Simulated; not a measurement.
**SiPHCl (quartet): wB97M-V, B2PLYP, PBE-QIDH, RPA-PBE over vertical spin and charge gaps and displaced geometries, cc-pVDZ**

Aim: run SiPHCl (quartet) with these functionals over vertical spin and charge gaps and displaced geometries, and hold them against the top wave-function level at the same points.

Method: cc-pVDZ, all electrons in the functionals, frozen cores in the correlation of double hybrids and RPA; program: unnamed code, Gaussian basis.

Plan: wB97M-V, B2PLYP, PBE-QIDH, RPA-PBE, at charge 0, quartet; charge 0, doublet; charge 0, sextet; charge 1, triplet; charge 1, quintet; displaced geometry v1; displaced geometry v2 (not every functional at every point).

26 further runs of the same task are left out: 6 for a known fault of the program, 7 that didn't finish, 13 set aside as unsound or not needed.

## (1) The geometry

The geometry is a PBE0/def2-TZVP stationary point (not a proven minimum).

4 atoms, charge 0, spin multiplicity 4.

Atoms are counted from 1 here; the program's logs count them from 0.

Bond lengths: Cl1–Si2 2.068 Å, Si2–P3 2.282 Å, P3–H4 1.429 Å. Angles: Cl1–Si2–P3 112.5°, Si2–P3–H4 96.7°.

No dispersion term is added; wB97M-V holds VV10 nonlocal correlation.

The geometry shown and the zero of energy belong to the point charge 0, quartet. The yardstick, UCCSDT(Q), and other wave-function levels (R restricted, U unrestricted, valence and pair active spaces) come from earlier runs.

## (2) wB97M-V, charge 0, quartet

in.yaml reads:

```yaml
crystal:
  periodic: [false, false, false]
  atoms:
    - {symbol: Cl, position_ang: [0.017539, -0.372733, 1.703409]}
    - {symbol: Si, position_ang: [0.019119, 0.850411, 0.036379]}
    - {symbol: P, position_ang: [-0.080618, -0.331858, -1.912861]}
    - {symbol: H, position_ang: [1.327734, -0.387755, -2.147109]}
basis:
  gaussian: {orbitals: cc-pVDZ}
magnetization: {spin_polarized: true, initial_magnetization: 3}
hamiltonian: {xc: {name: wB97M-V}}
output: {forces: true, orbitals: {seedname: orbitals}}
```

Launch:

```sh
> dft run in.yaml --threads 1 --pin off --events-out ev --progress --plain --max-ram 2393MiB
```

Log, cut to the lines that bear on the results:

```text
Functional definition: wB97M-V
  name "wB97M-V"
  cite "Mardirossian & Head-Gordon, J. Chem. Phys. 144, 214110 (2016) doi:10.1063/1.4952647"
  cite "Becke, J. Chem. Phys. 107, 8554 (1997) doi:10.1063/1.475007"
  cite "Vydrov & Van Voorhis, J. Chem. Phys. 133, 244103 (2010) doi:10.1063/1.3521275"
  # Of w^i u^j: cxij and so on, Table III.
[...]
  gx(w, u) = 1 - cx + cx01*u + cx10*w
  gss(w, u) = css00 + css04*u^4 + css10*w + css20*w^2 + css43*w^4*u^3
  gos(w, u) = cos00 + cos10*w + (cos20 + cos21*u)*w^2 + (cos60 + cos61*u)*w^6
[...]
      + integral(e_c_pw_mod_opposite_spin*gos(b97_w_opposite, b97_u_opposite)) + vv10(b, c)
617 factors; integrals over basis functions are off by at most 8.9e-4 eV
175 factors; integrals over basis functions are off by at most 1.2e-5 eV
[...]
mean field -29701.33290069 eV, -1091.5038518137 hartree, gradient 4.4e-5 eV, S^2 3.755752; 0 other end points of the search recorded, 0 dependent functions left out
[...]
reference -29701.33293271 eV, -1091.5038529905 hartree; 25, 22 occupied and 34, 37 virtual orbitals, 617 factors
Total energy: -29701.33293271 eV, -1091.5038529905 hartree
Atom 0 at     0.017539    -0.372733     1.703409 Å, force    -0.002634    -0.406964     0.502666 eV/Å
Atom 1 at     0.019119     0.850411     0.036379 Å, force     0.024077     0.612234    -0.218734 eV/Å
Atom 2 at    -0.080618    -0.331858    -1.912861 Å, force    -0.215772    -0.202855    -0.258627 eV/Å
Atom 3 at     1.327734    -0.387755    -2.147109 Å, force     0.194329    -0.002416    -0.025304 eV/Å
Dipole moment:     0.105257     0.098013    -0.326154 e Å
```

Run time: 13 s. Hardware: 1 thread of Arm Neoverse V2, shared host; peak memory 0.26 GiB.

From the report: ⟨S²⟩ of the determinant 3.756 (pure quartet: 3.75).

## (3) wB97M-V, charge 0, doublet

in.yaml: that of step 2 with these lines changed.

```diff
@@ -9,4 +9,4 @@
   gaussian: {orbitals: cc-pVDZ}
-magnetization: {spin_polarized: true, initial_magnetization: 3}
+magnetization: {spin_polarized: true, initial_magnetization: 1}
 hamiltonian: {xc: {name: wB97M-V}}
-output: {forces: true, orbitals: {seedname: orbitals}}
+output: {orbitals: {seedname: orbitals}}
```

Launched as before.

Log, cut to the lines that bear on the results:

```text
Functional definition: wB97M-V
  name "wB97M-V"
  cite "Mardirossian & Head-Gordon, J. Chem. Phys. 144, 214110 (2016) doi:10.1063/1.4952647"
  cite "Becke, J. Chem. Phys. 107, 8554 (1997) doi:10.1063/1.475007"
  cite "Vydrov & Van Voorhis, J. Chem. Phys. 133, 244103 (2010) doi:10.1063/1.3521275"
  # Of w^i u^j: cxij and so on, Table III.
[...]
  gx(w, u) = 1 - cx + cx01*u + cx10*w
  gss(w, u) = css00 + css04*u^4 + css10*w + css20*w^2 + css43*w^4*u^3
  gos(w, u) = cos00 + cos10*w + (cos20 + cos21*u)*w^2 + (cos60 + cos61*u)*w^6
[...]
      + integral(e_c_pw_mod_opposite_spin*gos(b97_w_opposite, b97_u_opposite)) + vv10(b, c)
617 factors; integrals over basis functions are off by at most 8.9e-4 eV
175 factors; integrals over basis functions are off by at most 1.2e-5 eV
[...]
mean field -29702.82364937 eV, -1091.5586358172 hartree, gradient 5.1e-5 eV, S^2 0.754063; 4 other end points of the search recorded, 0 dependent functions left out
reference -29702.82368182 eV, -1091.5586370098 hartree; 24, 23 occupied and 35, 36 virtual orbitals, 617 factors
Total energy: -29702.82368182 eV, -1091.5586370098 hartree
```

Run time: 16 s. Hardware: 1 thread of Arm Neoverse V2, shared host; peak memory 0.26 GiB.

From the report: ⟨S²⟩ of the determinant 0.754 (pure doublet: 0.75).

From charge 0, quartet: -34.4 kcal/mol.

## (4) wB97M-V, charge 0, sextet

in.yaml: that of step 3 with these lines changed.

```diff
@@ -9,3 +9,3 @@
   gaussian: {orbitals: cc-pVDZ}
-magnetization: {spin_polarized: true, initial_magnetization: 1}
+magnetization: {spin_polarized: true, initial_magnetization: 5}
 hamiltonian: {xc: {name: wB97M-V}}
```

Launched as before.

Log, cut to the lines that bear on the results:

```text
Functional definition: wB97M-V
  name "wB97M-V"
  cite "Mardirossian & Head-Gordon, J. Chem. Phys. 144, 214110 (2016) doi:10.1063/1.4952647"
  cite "Becke, J. Chem. Phys. 107, 8554 (1997) doi:10.1063/1.475007"
  cite "Vydrov & Van Voorhis, J. Chem. Phys. 133, 244103 (2010) doi:10.1063/1.3521275"
  # Of w^i u^j: cxij and so on, Table III.
[...]
  gx(w, u) = 1 - cx + cx01*u + cx10*w
  gss(w, u) = css00 + css04*u^4 + css10*w + css20*w^2 + css43*w^4*u^3
  gos(w, u) = cos00 + cos10*w + (cos20 + cos21*u)*w^2 + (cos60 + cos61*u)*w^6
[...]
      + integral(e_c_pw_mod_opposite_spin*gos(b97_w_opposite, b97_u_opposite)) + vv10(b, c)
617 factors; integrals over basis functions are off by at most 8.9e-4 eV
175 factors; integrals over basis functions are off by at most 1.2e-5 eV
[...]
mean field -29694.45611487 eV, -1091.2511345961 hartree, gradient 1.2e-5 eV, S^2 8.753470; 4 other end points of the search recorded, 0 dependent functions left out
reference -29694.45614615 eV, -1091.2511357455 hartree; 26, 21 occupied and 33, 38 virtual orbitals, 617 factors
Total energy: -29694.45614615 eV, -1091.2511357455 hartree
```

Run time: 31 s. Hardware: 1 thread of Arm Neoverse V2, shared host; peak memory 0.26 GiB.

From the report: ⟨S²⟩ of the determinant 8.753 (pure sextet: 8.75).

From charge 0, quartet: +158.6 kcal/mol.

## (5) wB97M-V, charge 1, triplet

in.yaml: that of step 4 with these lines changed.

```diff
@@ -9,3 +9,4 @@
   gaussian: {orbitals: cc-pVDZ}
-magnetization: {spin_polarized: true, initial_magnetization: 5}
+total_charge: 1
+magnetization: {spin_polarized: true, initial_magnetization: 2}
 hamiltonian: {xc: {name: wB97M-V}}
```

Launched as before.

Log, cut to the lines that bear on the results:

```text
Functional definition: wB97M-V
  name "wB97M-V"
  cite "Mardirossian & Head-Gordon, J. Chem. Phys. 144, 214110 (2016) doi:10.1063/1.4952647"
  cite "Becke, J. Chem. Phys. 107, 8554 (1997) doi:10.1063/1.475007"
  cite "Vydrov & Van Voorhis, J. Chem. Phys. 133, 244103 (2010) doi:10.1063/1.3521275"
  # Of w^i u^j: cxij and so on, Table III.
[...]
  gx(w, u) = 1 - cx + cx01*u + cx10*w
  gss(w, u) = css00 + css04*u^4 + css10*w + css20*w^2 + css43*w^4*u^3
  gos(w, u) = cos00 + cos10*w + (cos20 + cos21*u)*w^2 + (cos60 + cos61*u)*w^6
[...]
      + integral(e_c_pw_mod_opposite_spin*gos(b97_w_opposite, b97_u_opposite)) + vv10(b, c)
617 factors; integrals over basis functions are off by at most 8.9e-4 eV
175 factors; integrals over basis functions are off by at most 1.2e-5 eV
[...]
mean field -29694.35007566 eV, -1091.2472377271 hartree, gradient 2.7e-5 eV, S^2 2.010922; 0 other end points of the search recorded, 0 dependent functions left out
reference -29694.35010864 eV, -1091.2472389390 hartree; 24, 22 occupied and 35, 37 virtual orbitals, 617 factors
Total energy: -29694.35010864 eV, -1091.2472389390 hartree
```

It took 12 s on 1 thread of Arm Neoverse V2, shared host; peak memory 0.25 GiB.

From the report: ⟨S²⟩ of the determinant 2.011 (pure triplet: 2.00).

From charge 0, quartet: +161.0 kcal/mol.

## (6) wB97M-V, charge 1, quintet

in.yaml: that of step 5 with these lines changed.

```diff
@@ -10,4 +10,4 @@
 total_charge: 1
-magnetization: {spin_polarized: true, initial_magnetization: 2}
+magnetization: {spin_polarized: true, initial_magnetization: 4}
 hamiltonian: {xc: {name: wB97M-V}}
-output: {orbitals: {seedname: orbitals}}
+output: {forces: true, orbitals: {seedname: orbitals}}
```

Launched as before.

Log, cut to the lines that bear on the results:

```text
Functional definition: wB97M-V
  name "wB97M-V"
  cite "Mardirossian & Head-Gordon, J. Chem. Phys. 144, 214110 (2016) doi:10.1063/1.4952647"
  cite "Becke, J. Chem. Phys. 107, 8554 (1997) doi:10.1063/1.475007"
  cite "Vydrov & Van Voorhis, J. Chem. Phys. 133, 244103 (2010) doi:10.1063/1.3521275"
  # Of w^i u^j: cxij and so on, Table III.
[...]
  gx(w, u) = 1 - cx + cx01*u + cx10*w
  gss(w, u) = css00 + css04*u^4 + css10*w + css20*w^2 + css43*w^4*u^3
  gos(w, u) = cos00 + cos10*w + (cos20 + cos21*u)*w^2 + (cos60 + cos61*u)*w^6
[...]
      + integral(e_c_pw_mod_opposite_spin*gos(b97_w_opposite, b97_u_opposite)) + vv10(b, c)
617 factors; integrals over basis functions are off by at most 8.9e-4 eV
175 factors; integrals over basis functions are off by at most 1.2e-5 eV
[...]
mean field -29690.63726762 eV, -1091.1107945482 hartree, gradient 6.7e-5 eV, S^2 6.003551; 4 other end points of the search recorded, 0 dependent functions left out
[...]
reference -29690.63729988 eV, -1091.1107957337 hartree; 25, 21 occupied and 34, 38 virtual orbitals, 617 factors
Total energy: -29690.63729988 eV, -1091.1107957337 hartree
Atom 0 at     0.017539    -0.372733     1.703409 Å, force     0.116066     0.089679    -0.369134 eV/Å
Atom 1 at     0.019119     0.850411     0.036379 Å, force    -0.890951     0.497891     1.192516 eV/Å
Atom 2 at    -0.080618    -0.331858    -1.912861 Å, force     0.826960     0.203171     0.161791 eV/Å
Atom 3 at     1.327734    -0.387755    -2.147109 Å, force    -0.052074    -0.790741    -0.985173 eV/Å
Dipole moment:     0.081124     0.071950    -1.095559 e Å
```

Wall time 18 s (1 thread of Arm Neoverse V2, shared host); peak memory 0.25 GiB.

From the report: ⟨S²⟩ of the determinant 6.004 (pure quintet: 6.00).

From charge 0, quartet: +246.6 kcal/mol.

## (7) wB97M-V, displaced geometry v1

in.yaml reads:

```yaml
crystal:
  periodic: [false, false, false]
  atoms:
    - {symbol: Cl, position_ang: [0.003088, -0.381777, 1.724375]}
    - {symbol: Si, position_ang: [0.003835, 0.825225, 0.046192]}
    - {symbol: P, position_ang: [-0.047938, -0.297734, -1.945661]}
    - {symbol: H, position_ang: [1.257637, -0.416446, -2.150106]}
basis:
  gaussian: {orbitals: cc-pVDZ}
magnetization: {spin_polarized: true, initial_magnetization: 3}
hamiltonian: {xc: {name: wB97M-V}}
output: {orbitals: {seedname: orbitals}}
```

Same command.

Log, cut to the lines that bear on the results:

```text
Functional definition: wB97M-V
  name "wB97M-V"
  cite "Mardirossian & Head-Gordon, J. Chem. Phys. 144, 214110 (2016) doi:10.1063/1.4952647"
  cite "Becke, J. Chem. Phys. 107, 8554 (1997) doi:10.1063/1.475007"
  cite "Vydrov & Van Voorhis, J. Chem. Phys. 133, 244103 (2010) doi:10.1063/1.3521275"
  # Of w^i u^j: cxij and so on, Table III.
[...]
  gx(w, u) = 1 - cx + cx01*u + cx10*w
  gss(w, u) = css00 + css04*u^4 + css10*w + css20*w^2 + css43*w^4*u^3
  gos(w, u) = cos00 + cos10*w + (cos20 + cos21*u)*w^2 + (cos60 + cos61*u)*w^6
[...]
      + integral(e_c_pw_mod_opposite_spin*gos(b97_w_opposite, b97_u_opposite)) + vv10(b, c)
615 factors; integrals over basis functions are off by at most 1.0e-3 eV
176 factors; integrals over basis functions are off by at most 1.2e-5 eV
[...]
mean field -29701.17656195 eV, -1091.4981064713 hartree, gradient 3.4e-5 eV, S^2 3.755787; 0 other end points of the search recorded, 0 dependent functions left out
reference -29701.17659385 eV, -1091.4981076435 hartree; 25, 22 occupied and 34, 37 virtual orbitals, 615 factors
Total energy: -29701.17659385 eV, -1091.4981076435 hartree
```

Wall time 12 s (1 thread of Arm Neoverse V2, shared host); peak memory 0.26 GiB.

From the report: ⟨S²⟩ of the determinant 3.756 (pure quartet: 3.75).

From charge 0, quartet: +3.6 kcal/mol.

## (8) wB97M-V, displaced geometry v2

in.yaml reads:

```yaml
crystal:
  periodic: [false, false, false]
  atoms:
    - {symbol: Cl, position_ang: [0.094688, -0.366559, 1.698665]}
    - {symbol: Si, position_ang: [-0.068606, 0.864958, 0.043229]}
    - {symbol: P, position_ang: [-0.091723, -0.349734, -1.914192]}
    - {symbol: H, position_ang: [1.399738, -0.460901, -2.130226]}
basis:
  gaussian: {orbitals: cc-pVDZ}
magnetization: {spin_polarized: true, initial_magnetization: 3}
hamiltonian: {xc: {name: wB97M-V}}
output: {forces: true, orbitals: {seedname: orbitals}}
```

Same command.

Log, cut to the lines that bear on the results:

```text
Functional definition: wB97M-V
  name "wB97M-V"
  cite "Mardirossian & Head-Gordon, J. Chem. Phys. 144, 214110 (2016) doi:10.1063/1.4952647"
  cite "Becke, J. Chem. Phys. 107, 8554 (1997) doi:10.1063/1.475007"
  cite "Vydrov & Van Voorhis, J. Chem. Phys. 133, 244103 (2010) doi:10.1063/1.3521275"
  # Of w^i u^j: cxij and so on, Table III.
[...]
  gx(w, u) = 1 - cx + cx01*u + cx10*w
  gss(w, u) = css00 + css04*u^4 + css10*w + css20*w^2 + css43*w^4*u^3
  gos(w, u) = cos00 + cos10*w + (cos20 + cos21*u)*w^2 + (cos60 + cos61*u)*w^6
[...]
      + integral(e_c_pw_mod_opposite_spin*gos(b97_w_opposite, b97_u_opposite)) + vv10(b, c)
615 factors; integrals over basis functions are off by at most 1.3e-3 eV
175 factors; integrals over basis functions are off by at most 1.2e-5 eV
[...]
mean field -29701.28714665 eV, -1091.5021703841 hartree, gradient 5.7e-5 eV, S^2 3.756125; 0 other end points of the search recorded, 0 dependent functions left out
[...]
reference -29701.28717896 eV, -1091.5021715711 hartree; 25, 22 occupied and 34, 37 virtual orbitals, 615 factors
Total energy: -29701.28717896 eV, -1091.5021715711 hartree
Atom 0 at     0.094688    -0.366559     1.698665 Å, force     0.009107    -0.375685     0.481278 eV/Å
Atom 1 at    -0.068606     0.864958     0.043229 Å, force     0.065274     0.456101    -0.387375 eV/Å
Atom 2 at    -0.091723    -0.349734    -1.914192 Å, force     1.090623    -0.260198    -0.316230 eV/Å
Atom 3 at     1.399738    -0.460901    -2.130226 Å, force    -1.165004     0.179782     0.222327 eV/Å
Dipole moment:     0.069362     0.103451    -0.308519 e Å
```

Wall time 13 s (1 thread of Arm Neoverse V2, shared host); peak memory 0.26 GiB.

From the report: ⟨S²⟩ of the determinant 3.756 (pure quartet: 3.75).

From charge 0, quartet: +1.1 kcal/mol.

## (9) B2PLYP, charge 0, quartet

in.yaml reads:

```yaml
crystal:
  periodic: [false, false, false]
  atoms:
    - {symbol: Cl, position_ang: [0.017539, -0.372733, 1.703409]}
    - {symbol: Si, position_ang: [0.019119, 0.850411, 0.036379]}
    - {symbol: P, position_ang: [-0.080618, -0.331858, -1.912861]}
    - {symbol: H, position_ang: [1.327734, -0.387755, -2.147109]}
basis:
  gaussian: {orbitals: cc-pVDZ}
magnetization: {spin_polarized: true, initial_magnetization: 3}
hamiltonian: {xc: {name: B2PLYP}}
correlation: {electrons: outside_noble_gas}
```

Same command.

Log, cut to the lines that bear on the results:

```text
Functional definition: B2PLYP
  name "B2PLYP"
  cite "Grimme, J. Chem. Phys. 124, 034108 (2006) doi:10.1063/1.2148954"
  cite "Becke, Phys. Rev. A 38, 3098 (1988) doi:10.1103/PhysRevA.38.3098"
  cite "Lee, Yang & Parr, Phys. Rev. B 37, 785 (1988) doi:10.1103/PhysRevB.37.785"
[...]
617 factors; integrals over basis functions are off by at most 8.9e-4 eV
[...]
mean field -29689.47781211 eV, -1091.0681853441 hartree, gradient 5.2e-6 eV, S^2 3.763453; 0 other end points of the search recorded, 0 dependent functions left out
15 core orbitals not correlated: weight in the atoms' cores, before any rotation towards them, 1.000 or more for the frozen orbitals, at most 0.000 for the correlated occupied ones
reference -29689.47795050 eV, -1091.0681904299 hartree; 10, 7 occupied and 34, 37 virtual orbitals, 617 factors
second order -9.95791922 eV of doubles, -0.00000000 eV of singles
Total energy: -29692.16658869 eV, -1091.1669960609 hartree
```

Wall time 2.9 s (1 thread of Arm Neoverse V2, shared host).

From the report: ⟨S²⟩ of the determinant 3.763 (pure quartet: 3.75).

## (10) B2PLYP, charge 0, doublet

in.yaml: that of step 9 with these lines changed.

```diff
@@ -9,3 +9,3 @@
   gaussian: {orbitals: cc-pVDZ}
-magnetization: {spin_polarized: true, initial_magnetization: 3}
+magnetization: {spin_polarized: true, initial_magnetization: 1}
 hamiltonian: {xc: {name: B2PLYP}}
```

Same command.

Log, cut to the lines that bear on the results:

```text
Functional definition: B2PLYP
  name "B2PLYP"
  cite "Grimme, J. Chem. Phys. 124, 034108 (2006) doi:10.1063/1.2148954"
  cite "Becke, Phys. Rev. A 38, 3098 (1988) doi:10.1103/PhysRevA.38.3098"
  cite "Lee, Yang & Parr, Phys. Rev. B 37, 785 (1988) doi:10.1103/PhysRevB.37.785"
[...]
617 factors; integrals over basis functions are off by at most 8.9e-4 eV
[...]
mean field -29690.57043083 eV, -1091.1083383416 hartree, gradient 8.4e-6 eV, S^2 0.762476; 4 other end points of the search recorded, 0 dependent functions left out
15 core orbitals not correlated: weight in the atoms' cores, before any rotation towards them, 1.000 or more for the frozen orbitals, at most 0.000 for the correlated occupied ones
reference -29690.57057048 eV, -1091.1083434735 hartree; 9, 8 occupied and 35, 36 virtual orbitals, 617 factors
second order -10.63443299 eV of doubles, -0.00000000 eV of singles
Total energy: -29693.44186739 eV, -1091.2138616886 hartree
```

It took 6.5 s on 1 thread of Arm Neoverse V2, shared host.

From the report: ⟨S²⟩ of the determinant 0.762 (pure doublet: 0.75).

From charge 0, quartet: -29.4 kcal/mol.

## (11) B2PLYP, charge 0, sextet

in.yaml: that of step 10 with these lines changed.

```diff
@@ -9,3 +9,3 @@
   gaussian: {orbitals: cc-pVDZ}
-magnetization: {spin_polarized: true, initial_magnetization: 1}
+magnetization: {spin_polarized: true, initial_magnetization: 5}
 hamiltonian: {xc: {name: B2PLYP}}
```

Same command.

Log, cut to the lines that bear on the results:

```text
Functional definition: B2PLYP
  name "B2PLYP"
  cite "Grimme, J. Chem. Phys. 124, 034108 (2006) doi:10.1063/1.2148954"
  cite "Becke, Phys. Rev. A 38, 3098 (1988) doi:10.1103/PhysRevA.38.3098"
  cite "Lee, Yang & Parr, Phys. Rev. B 37, 785 (1988) doi:10.1103/PhysRevB.37.785"
[...]
617 factors; integrals over basis functions are off by at most 8.9e-4 eV
[...]
mean field -29682.93835027 eV, -1090.8278645543 hartree, gradient 6.2e-6 eV, S^2 8.758425; 4 other end points of the search recorded, 0 dependent functions left out
15 core orbitals not correlated: weight in the atoms' cores, before any rotation towards them, 1.000 or more for the frozen orbitals, at most 0.000 for the correlated occupied ones
reference -29682.93848196 eV, -1090.8278693935 hartree; 11, 6 occupied and 33, 38 virtual orbitals, 617 factors
second order -9.36113340 eV of doubles, -0.00000000 eV of singles
Total energy: -29685.46598797 eV, -1090.9207535265 hartree
```

Run time: 6 s. Hardware: 1 thread of Arm Neoverse V2, shared host.

From the report: ⟨S²⟩ of the determinant 8.758 (pure sextet: 8.75).

From charge 0, quartet: +154.5 kcal/mol.

## (12) B2PLYP, charge 1, triplet

in.yaml: that of step 11 with these lines changed.

```diff
@@ -9,3 +9,4 @@
   gaussian: {orbitals: cc-pVDZ}
-magnetization: {spin_polarized: true, initial_magnetization: 5}
+total_charge: 1
+magnetization: {spin_polarized: true, initial_magnetization: 2}
 hamiltonian: {xc: {name: B2PLYP}}
```

Same command.

Log, cut to the lines that bear on the results:

```text
Functional definition: B2PLYP
  name "B2PLYP"
  cite "Grimme, J. Chem. Phys. 124, 034108 (2006) doi:10.1063/1.2148954"
  cite "Becke, Phys. Rev. A 38, 3098 (1988) doi:10.1103/PhysRevA.38.3098"
  cite "Lee, Yang & Parr, Phys. Rev. B 37, 785 (1988) doi:10.1103/PhysRevB.37.785"
[...]
617 factors; integrals over basis functions are off by at most 8.9e-4 eV
[...]
mean field -29682.44075331 eV, -1090.8095782032 hartree, gradient 8.0e-6 eV, S^2 2.026535; 0 other end points of the search recorded, 0 dependent functions left out
15 core orbitals not correlated: weight in the atoms' cores, before any rotation towards them, 1.000 or more for the frozen orbitals, at most 0.000 for the correlated occupied ones
reference -29682.44089163 eV, -1090.8095832862 hartree; 9, 7 occupied and 35, 37 virtual orbitals, 617 factors
second order -10.04880947 eV of doubles, -0.00000000 eV of singles
Total energy: -29685.15407018 eV, -1090.9092907591 hartree
```

It took 2.8 s on 1 thread of Arm Neoverse V2, shared host.

From the report: ⟨S²⟩ of the determinant 2.027 (pure triplet: 2.00).

From charge 0, quartet: +161.7 kcal/mol.

[end of part 1 of 2]
